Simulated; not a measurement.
# AlHO (triplet): one geometry, many settings

What do other methods and options give for AlHO (triplet) at this geometry, and how long do they take?

Computed with an electronic-structure code, Gaussian basis. Level: the settings change from run to run.

15 further runs of the same task are left out: 7 for a known fault of the program, 2 that didn't finish, 6 set aside as unsound or not needed.

### Step 1. The system

The geometry is a PBE0/def2-TZVP stationary point (not a proven minimum) of the parent state, kept for this charge and spin.

3 atoms, charge 0, spin multiplicity 3.

Atoms are counted from 1 here; the program's logs count them from 0.

Bond lengths: Al1–O2 1.674 Å, O2–H3 0.950 Å. Angles: Al1–O2–H3 180.0°.

### Step 2. CASSCF(6,4)/STO-3G

The input, in.yaml:

```yaml
crystal:
  periodic: [false, false, false]
  atoms:
    - {symbol: Al, position_ang: [0.000000, 0.000000, 1.432992]}
    - {symbol: O, position_ang: [0.000000, 0.000000, -0.241478]}
    - {symbol: H, position_ang: [0.000000, 0.000000, -1.191514]}
basis:
  gaussian: {orbitals: STO-3G}
magnetization: {spin_polarized: false, initial_magnetization: 2}
correlation: {active_space: {window: {electrons: 6, orbitals: 4}}}
```

The run is started by

```sh
$ dft run in.yaml --threads 1 --pin off --events-out ev --progress --plain --max-ram 2393MiB
```

The program printed:

```text
Functional definition: HF
  name "HF"
  cite "Fock, Z. Phys. 61, 126 (1930) doi:10.1007/BF01340294"
  parent pbe
  exchange = exact_x
  correlation = 0
175 factors; integrals over basis functions are off by at most 5.2e-5 eV
mean field evaluation 1: about -8521.4108 eV, gradient 2.1e1 eV
mean field evaluation 2: about -8521.4432 eV, gradient 2.1e1 eV
mean field evaluation 4: about -8523.3124 eV, gradient 1.4e0 eV
mean field evaluation 8: about -8523.3221 eV, gradient 1.9e-4 eV
mean field evaluation 16: about -8520.8519 eV, gradient 1.2e-5 eV
mean field evaluation 32: about -8517.3404 eV, gradient 2.9e1 eV
mean field evaluation 64: about -8520.8327 eV, gradient 2.4e0 eV
mean field -8523.32214018 eV, -313.2263113362 hartree, gradient 1.3e-6 eV, S^2 2.000000; 5 other end points of the search recorded, 0 dependent functions left out
reference -8523.32214018 eV, -313.2263113362 hartree; 12, 10 occupied and 3, 5 virtual orbitals, 175 factors
state -8523.32990919 eV, -313.2265968422 hartree
Total energy: -8523.32990919 eV, -313.2265968422 hartree
```

Wall time 0.63 s (1 thread of AMD EPYC 7R43, shared host).

From the report: 16 determinants; active occupations 2.00, 2.00, 1.00, 1.00.

### Step 3. MRCISD+Q(relaxed)(8,6)/6-31G

Edit in.yaml of step 2 so:

```diff
@@ -7,4 +7,5 @@
 basis:
-  gaussian: {orbitals: STO-3G}
+  gaussian: {orbitals: 6-31G, point_charges: [{charge: -0.50, position_ang: [2.689, -0.289, 0.066]}]}
 magnetization: {spin_polarized: false, initial_magnetization: 2}
-correlation: {active_space: {window: {electrons: 6, orbitals: 4}}}
+correlation: {method: fic_mrcisd_q_relaxed, electrons: outside_noble_gas, active_space: {window: {electrons: 8, orbitals: 6}}}
+accuracy: high
```

Same command.

The program printed, shortened:

```text
Functional definition: HF
  name "HF"
  cite "Fock, Z. Phys. 61, 126 (1930) doi:10.1007/BF01340294"
  parent pbe
[...]
463 factors; integrals over basis functions are off by at most 3.5e-9 eV
[...]
mean field -8633.12442569 eV, -317.2614709022 hartree, gradient 2.3e-8 eV, S^2 2.000000; 5 other end points of the search recorded, 0 dependent functions left out
reference -8633.12442569 eV, -317.2614709022 hartree; 12, 10 occupied and 12, 14 virtual orbitals, 463 factors
state -8633.70197041 eV, -317.2826952792 hartree
contracted CI cycle   1: correlation 0.00000000 eV, 0.0000000000 hartree, residual 1.69e1 eV
contracted CI cycle   2: correlation -2.89535922 eV, -0.1064024887 hartree, residual 3.65e0 eV
contracted CI cycle   3: correlation -3.08386255 eV, -0.1133298584 hartree, residual 1.41e0 eV
contracted CI cycle   4: correlation -3.11458670 eV, -0.1144589500 hartree, residual 4.77e-1 eV
[...]
contracted CI cycle  10: correlation -3.11888409 eV, -0.1146168762 hartree, residual 3.40e-3 eV
contracted CI cycle  11: correlation -3.11888436 eV, -0.1146168862 hartree, residual 1.57e-3 eV
contracted CI cycle  12: correlation -3.11888441 eV, -0.1146168879 hartree, residual 6.59e-4 eV
contracted CI cycle  13: correlation -3.11888441 eV, -0.1146168882 hartree, residual 2.79e-4 eV
contracted CI cycle  14: correlation -3.11888442 eV, -0.1146168882 hartree, residual 1.11e-4 eV
contracted CI cycle  15: correlation -3.11888442 eV, -0.1146168883 hartree, residual 4.15e-5 eV
contracted CI cycle  16: correlation -3.11888442 eV, -0.1146168883 hartree, residual 1.40e-5 eV
contracted CI cycle  17: correlation -3.11888442 eV, -0.1146168883 hartree, residual 5.67e-6 eV
contracted CI cycle  18: correlation -3.11888442 eV, -0.1146168883 hartree, residual 2.60e-6 eV
state -8633.70197041 eV, -317.2826952792 hartree; corrected -8636.96647108 eV, -317.4026634662 hartree
Total energy: -8636.96647108 eV, -317.4026634662 hartree
```

Run time: 1.9 s. Hardware: 1 thread of AMD EPYC 7R43, shared host.

From the report: 225 determinants; active occupations 2.00, 2.00, 1.98, 1.00, 1.00, 0.02.

### Step 4. BCCD(T) on UHF/6-31G

The input, in.yaml:

```yaml
crystal:
  periodic: [false, false, false]
  atoms:
    - {symbol: Al, position_ang: [0.000000, 0.000000, 1.432992]}
    - {symbol: O, position_ang: [0.000000, 0.000000, -0.241478]}
    - {symbol: H, position_ang: [0.000000, 0.000000, -1.191514]}
basis:
  gaussian: {orbitals: 6-31G, point_charges: [{charge: 0.50, position_ang: [3.840, -0.695, 0.083]}]}
magnetization: {spin_polarized: true, initial_magnetization: 2}
correlation: {method: bccd_t, electrons: valence}
scf: {lower_state_search: full}
```

The command is unchanged.

The program printed, shortened:

```text
Functional definition: HF
  name "HF"
  cite "Fock, Z. Phys. 61, 126 (1930) doi:10.1007/BF01340294"
  parent pbe
[...]
246 factors; integrals over basis functions are off by at most 3.0e-4 eV
[...]
mean field -8633.27187801 eV, -317.2668896748 hartree, gradient 1.4e-6 eV, S^2 2.003352; 12 other end points of the search recorded, 0 dependent functions left out
determinant -8633.27187801 eV, -317.2668896748 hartree, with singles and doubles -8637.04882859 eV, -317.4056900488 hartree
determinant -8633.06949453 eV, -317.2594522193 hartree, with singles and doubles -8636.84596082 eV, -317.3982347956 hartree
determinant -8630.22382476 eV, -317.1548757839 hartree, with singles and doubles -8634.29340233 eV, -317.3044300012 hartree
determinant -8630.14798449 eV, -317.1520887054 hartree, with singles and doubles -8633.54307518 eV, -317.2768559872 hartree
determinant -8630.02798234 eV, -317.1476787081 hartree, with singles and doubles -8633.41876643 eV, -317.2722877249 hartree
determinant -8629.96760519 eV, -317.1454598884 hartree, with singles and doubles -8633.35379009 eV, -317.2698998885 hartree
determinant -8633.27187801 eV, -317.2668896748 hartree, with singles and doubles -8637.04901901 eV, -317.4056970464 hartree
determinant -8633.06949453 eV, -317.2594522193 hartree, with singles and doubles -8636.84614203 eV, -317.3982414550 hartree
6 core orbitals not correlated: weight in the atoms' cores, before any rotation towards them, 1.000 or more for the frozen orbitals, at most 0.000 for the correlated occupied ones
reference -8633.27187801 eV, -317.2668896748 hartree; 6, 4 occupied and 12, 14 virtual orbitals, 246 factors
second order -3.65281619 eV of doubles, -0.00000000 eV of singles
cycle   1  -3.75826015 eV  change    1.9e-2 eV  update   1.1e-2
[...]
cycle   8  -3.75804074 eV  change    2.1e-6 eV  update   8.4e-6
perturbative correction -0.07510309 eV, -0.0027599877 hartree
Total energy: -8637.10502184 eV, -317.4077551124 hartree
```

It took 1.5 s on 1 thread of AMD EPYC 7R43, shared host.

From the report: ⟨S²⟩ of the determinant 2.003 (pure triplet: 2.00); correlation -3.8331 eV; largest double amplitude 0.05.

### Step 5. NEVPT2(4,4)/STO-3G

The input, in.yaml:

```yaml
crystal:
  periodic: [false, false, false]
  atoms:
    - {symbol: Al, position_ang: [0.000000, 0.000000, 1.432992]}
    - {symbol: O, position_ang: [0.000000, 0.000000, -0.241478]}
    - {symbol: H, position_ang: [0.000000, 0.000000, -1.191514]}
basis:
  gaussian: {orbitals: STO-3G}
magnetization: {spin_polarized: false, initial_magnetization: 2}
correlation: {method: sc_nevpt2, electrons: outside_noble_gas, active_space: {window: {electrons: 4, orbitals: 4}, states: [{multiplicity: 3, weights: [0.5, 1, 1]}], root: 1}}
scf: {lower_state_search: off}
```

Launched as before.

The program printed, shortened:

```text
Functional definition: HF
  name "HF"
  cite "Fock, Z. Phys. 61, 126 (1930) doi:10.1007/BF01340294"
  parent pbe
[...]
241 factors; integrals over basis functions are off by at most 3.6e-8 eV
[...]
mean field -8523.32227698 eV, -313.2263163637 hartree, gradient 1.3e-6 eV, S^2 2.000000; 0 other end points of the search recorded, 0 dependent functions left out
reference -8523.32227698 eV, -313.2263163637 hartree; 12, 10 occupied and 3, 5 virtual orbitals, 241 factors
state -8523.08010586 eV, -313.2174167391 hartree
state -8522.65189307 eV, -313.2016802094 hartree
state -8520.49873299 eV, -313.1225530358 hartree
state -8523.08010586 eV, -313.2174167391 hartree; corrected -8524.35932889 eV, -313.2644273184 hartree
state -8522.65189307 eV, -313.2016802094 hartree; corrected -8524.10345728 eV, -313.2550242103 hartree
state -8520.49873299 eV, -313.1225530358 hartree; corrected -8522.01046366 eV, -313.1781081135 hartree
Total energy: -8524.10345728 eV, -313.2550242103 hartree
Checks for a lower state left out: stability, starts, cluster_reference, orbital_swaps, neighbouring_geometries, increment
```

It took 0.36 s on 1 thread of AMD EPYC 7R43, shared host.

From the report: 18 determinants; active occupations (of the averaged states) 1.60, 1.38, 0.80, 0.22.

### Step 6. NEVPT2(2,5)/6-31G

The input, in.yaml:

```yaml
crystal:
  periodic: [false, false, false]
  atoms:
    - {symbol: Al, position_ang: [0.000000, 0.000000, 1.432992]}
    - {symbol: O, position_ang: [0.000000, 0.000000, -0.241478]}
    - {symbol: H, position_ang: [0.000000, 0.000000, -1.191514]}
basis:
  gaussian: {orbitals: 6-31G}
magnetization: {spin_polarized: false, initial_magnetization: 2}
correlation: {method: sc_nevpt2, electrons: outside_noble_gas, active_space: {window: {electrons: 2, orbitals: 5}}}
scf: {lower_state_search: off}
```

Same command.

The program printed, shortened:

```text
Functional definition: HF
  name "HF"
  cite "Fock, Z. Phys. 61, 126 (1930) doi:10.1007/BF01340294"
  parent pbe
[...]
246 factors; integrals over basis functions are off by at most 3.0e-4 eV
[...]
mean field -8633.05275252 eV, -317.2588369618 hartree, gradient 3.1e-6 eV, S^2 2.000000; 0 other end points of the search recorded, 0 dependent functions left out
reference -8633.05275252 eV, -317.2588369618 hartree; 12, 10 occupied and 12, 14 virtual orbitals, 246 factors
state -8633.07546012 eV, -317.2596714506 hartree
state -8633.07546012 eV, -317.2596714506 hartree; corrected -8636.71390818 eV, -317.3933819505 hartree
WARN: 1 active orbitals are nearly empty or full. The corrections depend on them more than the energy does, and are more stable in an active space without them
Total energy: -8636.71390818 eV, -317.3933819505 hartree
Checks for a lower state left out: stability, starts, cluster_reference, orbital_swaps, neighbouring_geometries, increment
```

Run time: 0.57 s. Hardware: 1 thread of AMD EPYC 7R43, shared host.

From the report: 12 determinants; active occupations 1.00, 1.00, 0.00, 0.00, 0.00. The report marks this result as in doubt.

### Step 7. BCCD on ROHF/def2-SVPD

The input, in.yaml:

```yaml
crystal:
  periodic: [false, false, false]
  atoms:
    - {symbol: Al, position_ang: [0.000000, 0.000000, 1.432992]}
    - {symbol: O, position_ang: [0.000000, 0.000000, -0.241478]}
    - {symbol: H, position_ang: [0.000000, 0.000000, -1.191514]}
basis:
  gaussian: {orbitals: def2-SVPD}
magnetization: {spin_polarized: false, initial_magnetization: 2}
correlation: {method: bccd, electrons: outside_noble_gas}
```

Launched as before.

The program printed, shortened:

```text
Functional definition: HF
  name "HF"
  cite "Fock, Z. Phys. 61, 126 (1930) doi:10.1007/BF01340294"
  parent pbe
[...]
512 factors; integrals over basis functions are off by at most 1.1e-3 eV
[...]
mean field -8631.09239761 eV, -317.1867952475 hartree, gradient 2.1e-6 eV, S^2 2.000000; 5 other end points of the search recorded, 0 dependent functions left out
[...]
determinant -8631.09239761 eV, -317.1867952475 hartree, with singles and doubles -8637.42206069 eV, -317.4194060754 hartree
determinant -8628.61728350 eV, -317.0958364819 hartree, with singles and doubles -8635.24520041 eV, -317.3394079358 hartree
6 core orbitals not correlated: weight in the atoms' cores, before any rotation towards them, 1.000 or more for the frozen orbitals, at most 0.000 for the correlated occupied ones
reference -8631.09239761 eV, -317.1867952475 hartree; 6, 4 occupied and 43, 45 virtual orbitals, 512 factors
second order -6.14104266 eV of doubles, -0.00610427 eV of singles
cycle   1  -6.30817829 eV  change   -6.7e-2 eV  update   1.7e-2
[...]
cycle   9  -6.31841084 eV  change    8.6e-7 eV  update   5.1e-6
Total energy: -8637.41080845 eV, -317.4189925632 hartree
```

It took 4.3 s on 1 thread of AMD EPYC 7R43, shared host.

From the report: correlation -6.3184 eV; largest double amplitude 0.04.

### Step 8. The runs in one table

Where basis and cores are those of an earlier UCCSDTQ/6-31G run (-8636.9256 eV), and the state is the same kind, the miss against it is given. † marks a result that the program doubts.

```csv
level,correlated,functions,energy (eV),from UCCSDTQ (meV),time
"CASSCF(6,4)/STO-3G",,15,-8523.3299,,0.63 s
"MRCISD+Q(relaxed)(8,6)/6-31G (beside a point charge)",outside noble gas,24,-8636.9665,,1.9 s
BCCD(T) on UHF/6-31G (beside a point charge),valence,24,-8637.1050,,1.5 s
"NEVPT2(4,4)/STO-3G (excited root 1 of an average)",outside noble gas,15,-8524.1035,,0.36 s
"NEVPT2(2,5)/6-31G †",outside noble gas,24,-8636.7139,211.7,0.57 s
BCCD on ROHF/def2-SVPD,outside noble gas,55,-8637.4108,,4.3 s
```

### Step 9. Summary of results

| quantity | value |
| --- | --- |
| runs | 6 |
| quickest | NEVPT2(4,4)/STO-3G (excited root 1 of an average), 0.36 s |
| slowest | BCCD on ROHF/def2-SVPD, 4.3 s |

In words: Total energies in different bases, with other cores or another treatment of relativity can't be set against each other. BCCD on ROHF/def2-SVPD took 12 times as long as NEVPT2(4,4)/STO-3G (excited root 1 of an average); the jobs differ in more than the method.
